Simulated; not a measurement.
# SiH− (triplet): correlated methods under varied settings at distance Si1–H2 = 1.408 Å, part 2 of 2

Gaussian basis; the settings change from run to run.

## 7. BCCD(T) on UHF/def2-SVPD

File in.yaml:

```yaml
crystal:
  periodic: [false, false, false]
  atoms:
    - {symbol: Si, position_ang: [0.000000, 0.000000, 0.000000]}
    - {symbol: H, position_ang: [0.000000, 0.000000, 1.408000]}
basis:
  gaussian: {orbitals: def2-SVPD}
total_charge: -1
magnetization: {spin_polarized: true, initial_magnetization: 2}
correlation: {method: bccd_t, electrons: all}
output: {forces: true}
```

Run with:

```
> dft run in.yaml --threads 1 --pin off --events-out ev --progress --plain --max-ram 2393MiB
```

Standard output:

```text
Functional definition: HF
  name "HF"
  cite "Fock, Z. Phys. 61, 126 (1930) doi:10.1007/BF01340294"
  parent pbe
  exchange = exact_x
  correlation = 0
309 factors; integrals over basis functions are off by at most 1.3e-3 eV
mean field evaluation 1: about -7872.8396 eV, gradient 6.6e0 eV
mean field evaluation 2: about -7872.8397 eV, gradient 6.6e0 eV
mean field evaluation 4: about -7873.4429 eV, gradient 9.3e-1 eV
mean field evaluation 8: about -7873.4657 eV, gradient 6.3e-4 eV
mean field evaluation 16: about -7873.4624 eV, gradient 3.1e-1 eV
mean field evaluation 32: about -7870.1814 eV, gradient 6.1e-1 eV
mean field evaluation 64: about -7870.6675 eV, gradient 2.7e-3 eV
mean field -7873.46570834 eV, -289.3445279548 hartree, gradient 2.6e-6 eV, S^2 2.042837; 2 other end points of the search recorded, 0 dependent functions left out
determinant -7873.46570834 eV, -289.3445279548 hartree, with singles and doubles -7876.44560241 eV, -289.4540370421 hartree
determinant -7870.66752914 eV, -289.2416967659 hartree, with singles and doubles -7873.61491088 eV, -289.3500110470 hartree
determinant -7870.20647772 eV, -289.2247534387 hartree, with singles and doubles -7873.31008216 eV, -289.3388087980 hartree
reference -7873.46570834 eV, -289.3445279548 hartree; 9, 7 occupied and 23, 25 virtual orbitals, 309 factors
second order -2.37044891 eV of doubles, -0.00000000 eV of singles
cycle   1  -2.97799891 eV  change    1.9e-3 eV  update   4.0e-3
cycle   2  -2.97570386 eV  change    2.3e-3 eV  update   1.7e-3
cycle   3  -2.97572861 eV  change   -2.5e-5 eV  update   7.8e-4
cycle   4  -2.97609488 eV  change   -3.7e-4 eV  update   2.5e-4
cycle   5  -2.97611458 eV  change   -2.0e-5 eV  update   8.5e-5
cycle   6  -2.97610837 eV  change    6.2e-6 eV  update   3.2e-5
cycle   7  -2.97611415 eV  change   -5.8e-6 eV  update   1.2e-5
cycle   8  -2.97611546 eV  change   -1.3e-6 eV  update   4.0e-6
cycle   9  -2.97611525 eV  change    2.0e-7 eV  update   1.2e-6
perturbative correction -0.08742286 eV, -0.0032127309 hartree
the calculation of the forces begins
Total energy: -7876.52924646 eV, -289.4571109040 hartree
Atom 0 at     0.000000     0.000000     0.000000 Å, force     0.000000     0.000000    -2.774808 eV/Å
Atom 1 at     0.000000     0.000000     1.408000 Å, force    -0.000000    -0.000000     2.774808 eV/Å
Dipole moment:    -0.000000    -0.000000     0.104822 e Å
```

It took 3.5 s on 1 thread of Arm Neoverse V1, shared host.

From the report: ⟨S²⟩ of the determinant 2.043 (pure triplet: 2.00); correlation -3.0635 eV; largest double amplitude 0.04.

## 8. MRCISD+Q(relaxed)(6,6)/6-31++G**

File in.yaml:

```yaml
crystal:
  periodic: [false, false, false]
  atoms:
    - {symbol: Si, position_ang: [0.000000, 0.000000, 0.000000]}
    - {symbol: H, position_ang: [0.000000, 0.000000, 1.408000]}
basis:
  gaussian: {orbitals: "6-31++G**"}
total_charge: -1
magnetization: {spin_polarized: false, initial_magnetization: 2}
correlation: {method: fic_mrcisd_q_relaxed, electrons: outside_noble_gas, active_space: {window: {electrons: 6, orbitals: 6}}}
```

Same command.

Standard output:

```text
Functional definition: HF
  name "HF"
  cite "Fock, Z. Phys. 61, 126 (1930) doi:10.1007/BF01340294"
  parent pbe
  exchange = exact_x
  correlation = 0
246 factors; integrals over basis functions are off by at most 1.8e-3 eV
mean field evaluation 1: about -7874.4953 eV, gradient 1.1e1 eV
mean field evaluation 2: about -7874.5292 eV, gradient 1.1e1 eV
mean field evaluation 4: about -7875.7627 eV, gradient 1.2e0 eV
mean field evaluation 8: about -7875.7965 eV, gradient 2.1e-3 eV
mean field -7875.79646477 eV, -289.4301816738 hartree, gradient 1.7e-6 eV, S^2 2.000000; 0 other end points of the search recorded, 0 dependent functions left out
reference -7875.79646477 eV, -289.4301816738 hartree; 9, 7 occupied and 20, 22 virtual orbitals, 246 factors
state -7876.44898012 eV, -289.4541611704 hartree
contracted CI cycle   1: correlation 0.00000000 eV, 0.0000000000 hartree, residual 9.38e0 eV
contracted CI cycle   2: correlation -1.66121651 eV, -0.0610485806 hartree, residual 1.97e0 eV
contracted CI cycle   3: correlation -1.74952503 eV, -0.0642938588 hartree, residual 7.03e-1 eV
contracted CI cycle   4: correlation -1.76111722 eV, -0.0647198640 hartree, residual 3.03e-1 eV
contracted CI cycle   5: correlation -1.76349805 eV, -0.0648073579 hartree, residual 1.51e-1 eV
contracted CI cycle   6: correlation -1.76400978 eV, -0.0648261637 hartree, residual 7.01e-2 eV
contracted CI cycle   7: correlation -1.76412236 eV, -0.0648303010 hartree, residual 3.40e-2 eV
contracted CI cycle   8: correlation -1.76415184 eV, -0.0648313843 hartree, residual 1.88e-2 eV
contracted CI cycle   9: correlation -1.76416048 eV, -0.0648317020 hartree, residual 9.11e-3 eV
contracted CI cycle  10: correlation -1.76416239 eV, -0.0648317721 hartree, residual 3.94e-3 eV
contracted CI cycle  11: correlation -1.76416276 eV, -0.0648317855 hartree, residual 1.64e-3 eV
contracted CI cycle  12: correlation -1.76416281 eV, -0.0648317876 hartree, residual 6.03e-4 eV
state -7876.44898012 eV, -289.4541611704 hartree; corrected -7878.30011017 eV, -289.5221889451 hartree
Total energy: -7878.30011017 eV, -289.5221889451 hartree
```

It took 0.93 s on 1 thread of Arm Neoverse V1, shared host.

From the report: 104 determinants; active occupations 1.99, 1.97, 1.00, 1.00, 0.03, 0.01.

## 9. CISDT/aug-cc-pVDZ

File in.yaml:

```yaml
crystal:
  periodic: [false, false, false]
  atoms:
    - {symbol: Si, position_ang: [0.000000, 0.000000, 0.000000]}
    - {symbol: H, position_ang: [0.000000, 0.000000, 1.408000]}
basis:
  gaussian: {orbitals: aug-cc-pVDZ}
total_charge: -1
magnetization: {spin_polarized: false, initial_magnetization: 2}
correlation: {active_space: {ras: {orbitals: [2, 2, 27], electrons: 6, max_holes: 3, max_particles: 3}, fixed_orbitals: true}}
```

Same command.

Standard output:

```text
Functional definition: HF
  name "HF"
  cite "Fock, Z. Phys. 61, 126 (1930) doi:10.1007/BF01340294"
  parent pbe
  exchange = exact_x
  correlation = 0
363 factors; integrals over basis functions are off by at most 1.2e-3 eV
mean field evaluation 1: about -7874.6788 eV, gradient 1.2e1 eV
mean field evaluation 2: about -7874.6794 eV, gradient 1.2e1 eV
mean field evaluation 4: about -7876.2250 eV, gradient 1.4e0 eV
mean field evaluation 8: about -7876.2491 eV, gradient 5.0e-4 eV
mean field -7876.24913156 eV, -289.4468168715 hartree, gradient 1.1e-6 eV, S^2 2.000000; 0 other end points of the search recorded, 0 dependent functions left out
reference -7876.24913156 eV, -289.4468168715 hartree; 9, 7 occupied and 27, 29 virtual orbitals, 363 factors
state -7879.27246356 eV, -289.5579222732 hartree
Total energy: -7879.27246356 eV, -289.5579222732 hartree
```

Wall time 2.4 s (1 thread of Arm Neoverse V1, shared host).

From the report: 119,992 determinants.

## 10. CCSDT(Q)/B on ROHF/6-31G

File in.yaml:

```yaml
crystal:
  periodic: [false, false, false]
  atoms:
    - {symbol: Si, position_ang: [0.000000, 0.000000, 0.000000]}
    - {symbol: H, position_ang: [0.000000, 0.000000, 1.408000]}
basis:
  gaussian: {orbitals: 6-31G}
total_charge: -1
magnetization: {spin_polarized: false, initial_magnetization: 2}
correlation: {method: ccsdt_q_b, electrons: valence}
accuracy: high
output: {forces: true}
```

The command is unchanged.

Standard output:

```text
Functional definition: HF
  name "HF"
  cite "Fock, Z. Phys. 61, 126 (1930) doi:10.1007/BF01340294"
  parent pbe
  exchange = exact_x
  correlation = 0
286 factors; integrals over basis functions are off by at most 2.9e-9 eV
mean field evaluation 1: about -7874.5482 eV, gradient 7.7e0 eV
mean field evaluation 2: about -7874.5510 eV, gradient 7.7e0 eV
mean field evaluation 4: about -7875.0509 eV, gradient 5.4e-1 eV
mean field evaluation 8: about -7875.0541 eV, gradient 3.7e-4 eV
mean field evaluation 16: about -7875.0536 eV, gradient 1.0e-1 eV
mean field evaluation 32: about -7872.0102 eV, gradient 9.7e-3 eV
mean field -7875.05411422 eV, -289.4029007942 hartree, gradient 3.4e-8 eV, S^2 2.000000; 1 other end points of the search recorded, 0 dependent functions left out
determinant -7875.05411422 eV, -289.4029007942 hartree, with singles and doubles -7876.22572043 eV, -289.4459565282 hartree
determinant -7872.01016041 eV, -289.2910375549 hartree, with singles and doubles -7873.20739796 eV, -289.3350352233 hartree
5 core orbitals not correlated: weight in the atoms' cores, before any rotation towards them, 1.000 or more for the frozen orbitals, at most 0.000 for the correlated occupied ones
reference -7875.05411422 eV, -289.4029007942 hartree; 4, 2 occupied and 6, 8 virtual orbitals, 286 factors
second order -0.79987968 eV of doubles, -0.04637646 eV of singles
cycle   1  -1.07108653 eV  change   -2.2e-1 eV  update   4.2e-2
cycle   2  -1.17741737 eV  change   -1.1e-1 eV  update   1.6e-2
cycle   3  -1.18266555 eV  change   -5.2e-3 eV  update   3.5e-3
cycle   4  -1.18335156 eV  change   -6.9e-4 eV  update   9.8e-4
cycle   5  -1.18318140 eV  change    1.7e-4 eV  update   3.1e-4
cycle   6  -1.18327704 eV  change   -9.6e-5 eV  update   1.3e-4
cycle   7  -1.18329183 eV  change   -1.5e-5 eV  update   4.9e-5
cycle   8  -1.18326286 eV  change    2.9e-5 eV  update   2.0e-5
cycle   9  -1.18327479 eV  change   -1.2e-5 eV  update   5.3e-6
cycle  10  -1.18327175 eV  change    3.0e-6 eV  update   1.4e-6
cycle  11  -1.18327181 eV  change   -6.2e-8 eV  update   4.3e-7
cycle  12  -1.18327201 eV  change   -1.9e-7 eV  update   1.6e-7
cycle  13  -1.18327198 eV  change    2.5e-8 eV  update   4.5e-8
cycle  14  -1.18327198 eV  change    2.3e-9 eV  update   1.7e-8
cycle  15  -1.18327199 eV  change   -1.1e-8 eV  update   9.7e-9
cycle  16  -1.18327198 eV  change    1.1e-8 eV  update   2.4e-8
cycle  17  -1.18327198 eV  change   -2.2e-9 eV  update   9.1e-9
cycle  18  -1.18327198 eV  change   3.5e-10 eV  update   2.7e-9
cycle  19  -1.18327198 eV  change  -1.5e-11 eV  update  8.8e-10
cycle  20  -1.18327198 eV  change  -1.9e-11 eV  update  2.5e-10
perturbative correction -0.00052947 eV, -0.0000194577 hartree
the calculation of the forces begins
Total energy: -7876.23791568 eV, -289.4464046953 hartree
Atom 0 at     0.000000     0.000000     0.000000 Å, force     0.000000    -0.000000    -3.576724 eV/Å
Atom 1 at     0.000000     0.000000     1.408000 Å, force    -0.000000     0.000000     3.576724 eV/Å
Dipole moment:    -0.000000     0.000000     0.291746 e Å
```

It took 3.9 s on 1 thread of Arm Neoverse V1, shared host.

From the report: correlation -1.1838 eV; T1 0.019; largest double amplitude 0.05.

## 11. All runs side by side

Where basis and cores are those of an earlier FCI/aug-cc-pVDZ run (-7879.3524 eV), and the records show the same count of frozen orbitals and kind of state, the miss against it is given; a blank cell means that this couldn't be shown.

```tsv
level	correlated	functions	energy (eV)	from FCI (meV)	time
HF (UHF)/aug-cc-pVDZ		36	-7876.3956	2956.8	0.33 s
BCCD/cc-pVDZ (on B3LYP orbitals)	outside noble gas	23	-7878.5341		1.4 s
CCSD on ROHF/cc-pVDZ	outside noble gas	23	-7878.5782		0.33 s
CCSD on UHF/def2-mTZVP	all	25	-7879.0579		0.57 s
HF (UHF)/cc-pVTZ-DK		48	-7892.7781		0.21 s
BCCD(T) on UHF/def2-SVPD	all	32	-7876.5292		3.5 s
MRCISD+Q(relaxed)(6,6)/6-31++G**	outside noble gas	29	-7878.3001		0.93 s
CISDT/aug-cc-pVDZ	outside noble gas	36	-7879.2725	79.9	2.4 s
CCSDT(Q)/B on ROHF/6-31G	valence	15	-7876.2379		3.9 s
```

## 12. Outcome

The summary covers parts 1 to 2.

| quantity | value |
| --- | --- |
| runs | 9 |
| quickest | HF (UHF)/cc-pVTZ-DK, 0.21 s |
| slowest | CCSDT(Q)/B on ROHF/6-31G, 3.9 s |

In words: Total energies in different bases, with other cores or another treatment of relativity can't be set against each other. CCSDT(Q)/B on ROHF/6-31G took 19 times as long as HF (UHF)/cc-pVTZ-DK; the jobs differ in more than the method. Hartree-Fock, CASSCF and CASCI lack dynamic correlation by design.
